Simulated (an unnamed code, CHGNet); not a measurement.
# Ladder of methods for the lattice parameter c of 1T (CdI2-type) HfSe₂

Reference value: 6.153 Å (measured, temperature not stated, zero-point anharmonic expansion removed (computed with revB86b-DF2); no thermal correction; as tabulated in Björkman (2014), arXiv:1406.2436).

| level (code) | value (Å) |
|---|---|
| CHGNet-r²SCAN | 6.488 |
| LDA (unnamed code) | 5.994 |
| PBE (unnamed code) | ___ |
| PBEsol-D3(BJ) (unnamed code) | 5.873 |
| r²SCAN+SOC (unnamed code) | 6.461 |

Problem. Fill in the missing entries.

Solution. 
- PBE (unnamed code), value (Å): 7.023

Differences against the reference: CHGNet-r²SCAN +5.44 %, LDA -2.58 %, PBE +14.1 %, PBEsol-D3(BJ) -4.55 %, r²SCAN+SOC +5.01 %.

The reference's temperature isn't stated, so close values are not ranked against it. Off by more than 1.75 %, or 2.45 % on the side where a correction would as a rule narrow the miss (bounds picked here): PBE (+14.1 %), CHGNet-r²SCAN (+5.44 %), r²SCAN+SOC (+5.01 %), PBEsol-D3(BJ) (-4.55 %), LDA (-2.58 %).

The measured value is corrected for zero-point expansion but not for thermal expansion, which still enters the comparison.  Density-functional levels without +SOC have no spin–orbit coupling. LDA: LDA has no dispersion term either, though it tends to give short spacings of layers, chains or molecules. PBE, r²SCAN+SOC: for a layered or molecular solid the relaxed cell lies over 5 % above the published volume, where the minimum can be shallow. PBE, r²SCAN+SOC: the cell comes from a level without a dispersion term, which matters for the spacing of layers, chains or molecules. Cutoffs differ between the levels. The unnamed code's density-functional and Hartree–Fock values are scalar-relativistic unless marked +SOC, with PAW data made under PBE.

Machine-learned potentials (CHGNet-r²SCAN) are trained on DFT data: a solid inside that data is no test of them.

Differences are worked out from the printed values.
